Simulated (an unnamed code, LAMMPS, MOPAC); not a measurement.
**Ladder of methods for the bulk modulus B0 of zinc-blende GaAs**

Reference value: 76.7 GPa (measured, 0 K value with the zero-point phonon effect removed; as tabulated in Mejia-Rodriguez and Trickey (2018), arXiv:1807.09216).

| level (code) | value (GPa) | cell (Å³/atom) | error (%) |
|---|---|---|---|
| BOP GaAs.bop.table (LAMMPS) | 75.1 | 22.71 | -2.1 |
| PM7 semi-empirical Hartree-Fock (MOPAC) (MOPAC) | 116 | 22.42 | +51 |
| LDA (unnamed code) | 74.3 | 21.99 | -3.1 |
| PBE (unnamed code) | 60.3 | 23.71 | -21 |
| PBEsol (unnamed code) | 69.2 | 22.65 | -9.8 |
| r²SCAN (unnamed code) | 72.3 | 22.75 | -5.7 |
| HSE06 (unnamed code) | 72.2 | 22.94 | -5.9 |
| PBE0 (unnamed code) | 73.5 | 22.87 | -4.2 |

Leaving aside BOP GaAs.bop.table, which can be fitted to such values or carry a doubt: Nearest, and too close to rank with a margin of 1.7 % (twice that across the reference) picked here for doubts on the reference and the settings: LDA (-3.1 %), PBE0 (-4.2 %). PM7 semi-empirical Hartree-Fock (MOPAC) (+51 %) misses by most. Within 5 %: LDA, PBE0. The least costly first-principles kind among them: DFT without exact exchange (LDA).

PM7 semi-empirical Hartree-Fock (MOPAC): the method was fitted mainly to molecules. PM7 semi-empirical Hartree-Fock (MOPAC): the run uses a supercell at the zone centre in place of a k mesh. Each level is taken at its own relaxed cell. Cutoffs and k meshes differ between the levels. The unnamed code's density-functional and Hartree–Fock values are scalar-relativistic unless marked +SOC, with PAW data made under PBE.

Empirical potentials (BOP GaAs.bop.table) are fitted to chosen data, which need not cover the solid at hand: agreement can be built in, and what lay outside the fit can be far off.

Differences are worked out from the printed values.

The unnamed code is a first-principles code.
